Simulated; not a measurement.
Results of LC-ωPBE (plane waves, PAW) for rock-salt TiN.

Numerical settings: plane-wave cutoff 460 eV, 12×12×12 k mesh, Fermi–Dirac smearing 0.05 eV, no spin polarisation, scalar-relativistic PAW data made under PBE.

Cell (relaxed at this level):

```cif
data_NTi
_chemical_formula_sum 'Ti1 N1'
_space_group_name_H-M_alt 'P 1'
_space_group_IT_number 1
_cell_length_a 2.95531
_cell_length_b 2.95531
_cell_length_c 2.95531
_cell_angle_alpha 60.000
_cell_angle_beta 60.000
_cell_angle_gamma 60.000
loop_
_space_group_symop_operation_xyz
  'x, y, z'
loop_
_atom_site_label
_atom_site_type_symbol
_atom_site_fract_x
_atom_site_fract_y
_atom_site_fract_z
_atom_site_occupancy
Ti1 Ti 0.00000 0.00000 0.00000 1
N1 N 0.50000 0.50000 0.50000 1
```

Q: Predict the bulk modulus and pressure derivative B′ of the bulk modulus.

A: 
* **bulk modulus**: 343 GPa
* **pressure derivative B′ of the bulk modulus**: 4.1

Measured, for comparison: bulk modulus 288 GPa (temperature not stated, no zero-point or thermal correction; as tabulated in Krasnenko and Brik (2013), arXiv:1306.3139). Computed (rounded) less measured: bulk modulus +19 %.

Note: the run has no spin polarisation, so it can have missed a magnetic state.

The computed numbers hold no vibrational or temperature effects.

The result took very roughly 25 core-minutes.
